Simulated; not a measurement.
We consider rock-salt BaO, described by r²SCAN0 (PAW).

Run with plane-wave cutoff 520 eV, 8×8×8 k mesh, Fermi–Dirac smearing 0.01 eV, scalar-relativistic PAW data made under PBE.

Pressure at four volumes; x = ln(V/21.031 Å³). One pressure is withheld.

| V (Å³/atom) | x | P (GPa) |
|---|---|---|
| 19.979 | -0.0513 | ? |
| 20.505 | -0.0253 | 2.11 |
| 21.031 | 0.0000 | -0.02 |
| 22.082 | 0.0488 | -3.50 |

Pass a parabola P(x) through the three rows shown, estimate the bulk modulus and its pressure derivative near zero pressure, and predict the withheld pressure.

Slopes between the rows: (-0.02 − (2.11))/(0.0000 − (-0.0253)) = -84.19 and (-3.50 − (-0.02))/(0.0488 − (0.0000)) = -71.31 GPa. Their difference over the span 0.0741 is c = 12.88/0.0741 = 173.8 GPa, so P(x) = 2.11 + (-84.19)(x − (-0.0253)) + 173.8 (x − (-0.0253))(x − (0.0000)). At the middle row B = −dP/dx = −[-84.19 + 173.8 × 0.0253] = 79.8 GPa, and B′ = dB/dP = 2c/B = 4.4. At x = -0.0513 the parabola gives 4.53 GPa; the run gives 4.56 GPa. The Birch–Murnaghan fit to the energies at all volumes has B0 = 79.7 GPa and B′ = 4.5.

Measured, for comparison: bulk modulus 74.1 GPa (300 K, no zero-point or thermal correction; as tabulated in Santana et al. (2016), arXiv:1608.06321). Computed (rounded) less measured: bulk modulus +8 %. A static lattice is as a rule a little smaller and stiffer than an uncorrected measurement, which narrows the difference in the bulk modulus and would widen misses of the other sign.

Spin–orbit coupling is not included.
